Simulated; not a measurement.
A comparison from first-principles data. The pitch of a micro-beam scales with √(E/ρ), and the ratio of shear to bulk modulus hints at brittleness.

The reference row is 3C-SiC. A doubly clamped beam 5 μm long and 200 nm thick, first flexural mode, no residual stress.

Methods, by column: K, G: PBE, elastic tensor, Hill average; density, volume per atom: PBE, relaxed cell.

Started from generated or typed cells, with no claim that the phase is known: 6H-BN. Runs started from generated or typed cells of the structure named: 2H-SiC; AlN; 3C-SiC. Of the phases: C49 TiSi2 is the metastable form in films. Over 15 meV/atom above the lowest phase of their formula at hand: 6H-BN (65 meV/atom above a layered BN phase, by r²SCAN without a dispersion term, so the true gap may differ much). Spin–orbit coupling is left out unless named.

```csv
crystal,K (GPa),G (GPa),density (g/cm³),V (Å³/atom),measured K (GPa)
MoSi2 (I4/mmm),204,179,6.20,13.58,–
2H-SiC,213,184,3.17,10.50,–
AlN (wurtzite),193,120,3.20,10.65,211
"3C-SiC, reference",213,186,3.17,10.50,225
6H-BN,371,381,3.46,5.96,–
TiSi2 (Cmcm),130,106,4.01,14.35,–
```

Definitions used: Pugh ratio k = G/K (over about 0.57 points to brittle, under it to ductile behaviour); E = 9KG/(3K + G); bar speed = √(E/ρ); f = 1.028 √(E/ρ) t/L², in MHz for km/s, nm and μm.

**Question.** Compute G/K, E, bar speed and beam frequency for 2H-SiC, showing the steps.

**Answer.** 
- k = 184/213 = 0.86
- E = 9 × 213 × 184/(3 × 213 + 184) = 428.6 GPa
- bar speed: √(428.6/3.17) = 11.63 km/s
- f = 1.028 × 11.63 × 200/5² = 95.6 MHz

**Question.** Rank all rows by beam frequency, highest first.

**Answer.** The same steps for every row:

```
crystal            k = G/K  E (GPa)  bar speed (km/s)  beam frequency (MHz)
-----------------  -------  -------  ----------------  --------------------
MoSi2 (I4/mmm)        0.88    415.5              8.19                  67.4
2H-SiC                0.86    428.6             11.63                  95.6
AlN (wurtzite)        0.62    298.2              9.65                  79.4
3C-SiC, reference     0.87    432.2             11.68                  96.1
6H-BN                 1.03    851.5             15.69                   129
TiSi2 (Cmcm)          0.82      250              7.90                  65.0
```

Ranking by beam frequency, highest first: 6H-BN (129 ± 5.7), 3C-SiC (96.1 ± 4.3) ≈ 2H-SiC (95.6 ± 4.3), AlN (79.4 ± 3.7), MoSi2 (67.4 ± 3.0) ≈ TiSi2 (65.0 ± 2.9). The ± follows from allowances picked for this note (K 10 %, G 10 %, density 4 %), carried to first order and added in quadrature; ≈ joins neighbours closer than their two ± added in quadrature. On this figure 1 of 5 candidates do clearly better than the reference.

**Question.** How does K go with volume per atom in this set, and what is the usual reason?

**Answer.** K falls with volume per atom in these rows (rank correlation −0.94 over 6 rows). The usual reason: bulk modulus is bond energy per volume, so short bonds count steeply.

K, computed minus measured: AlN −9 %, 3C-SiC −5 %.

Polycrystal averages of solids that hold B, C, N, O or Si, with a universal anisotropy index under 0.8. Film stress and anchors shift real frequencies, and Pugh's ratio is a rule of thumb. Where several phases of a formula are at hand, those over 0.1 eV/atom above the lowest were not drawn (by r²SCAN where it compared them, else by the largest value; a layered or molecular lowest phase counts only with a dispersion term); other phases could lie lower still. Rows were sampled with a lean to familiar crystals, related or not, whatever their agreement with measurement; tables with many equal figures were not kept. Limits of the draw: G over 60 GPa and over half of K, three elements at most and B, C, N, O or Si among them, no carbonates, anisotropy index under 0.8; for moduli and speeds, an anisotropy index under 2.5, no layered crystals; no unfamiliar magnets, and cubic perovskites only if shown or known to be stable. As a rule kept out of such tables: 4f compounds, open-shell compounds run without a Hubbard term, cells found unstable in the tests at hand, cells close to a higher symmetry, and runs set to a pressure or over 12 % in volume from the crystal's fullest run. A dash marks a value that is not given here.

A measured value of the kinds listed is shown where the reference table holds a checked lead value of that kind for the structure, not marked there as doubtful, approximate or recalled, whatever its agreement with ours; values from the Materials Project, the COD, web pages and sources after 2024 are not used, and direct gaps only where our runs find the gap direct. Measured values: AlN K (temperature not stated), as given in Toher et al. 2017, arXiv:1611.05714. 3C-SiC K (from single-crystal Cij; temperature not stated), as given in Råsander et al. 2015, arXiv:1505.02379. Differences from them hold thermal and zero-point effects unless the basis says static lattice.
